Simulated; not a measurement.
ZrB2 (P6/mmm): measured values beside static-lattice DFT from the program (plane waves, PAW), each functional on its own relaxed cell.

Basis and source of the measured values:
- a, c, C11, C12, C13, C33: room temperature; as given in Yanhui Zhang, Alessandro Lunghi, Stefano Sanvito, Acta Materialia (2020), arXiv:1911.03307
- ΔH_f: room temperature; 298 K; as given in Amanda Wang, Ryan Kingsbury, Matthew McDermott et al., Scientific Reports (2021), doi:10.1038/s41598-021-94550-5

```
quantity        measured    LDA    PBE  PBEsol  r²SCAN
--------------  --------  -----  -----  ------  ------
a (Å)              3.170  3.133  3.171   3.155   3.167
c (Å)              3.532  3.489  3.543   3.507   3.552
C11 (GPa)            568    606      –     587     579
C12 (GPa)           57.0   59.8      –    56.1    53.5
C13 (GPa)            121    137      –     129     120
C33 (GPa)            441    472      –     454     442
ΔH_f (eV/atom)     -1.11  -1.08  -1.02   -1.08   -1.07
```

Where the basis is not the static lattice, differences also hold thermal and zero-point effects, which the calculations leave out.

All cells were relaxed under the symmetry of their starts (and spin orders); stability against distortions was not tested throughout. Named crystals with no word on spin ran without spin polarisation. Scalar-relativistic: spin–orbit coupling is off unless named, which matters more the heavier the elements.

Potentials: the earlier of the program's two PAW sets. The files were generated under PBE; for other functionals the program regenerates the frozen cores, and for LDA and PBEsol the local potential too.

The program is a plane-wave DFT code.

Formation energies count from the lowest solids of the elements computed at the same level, not from gases.
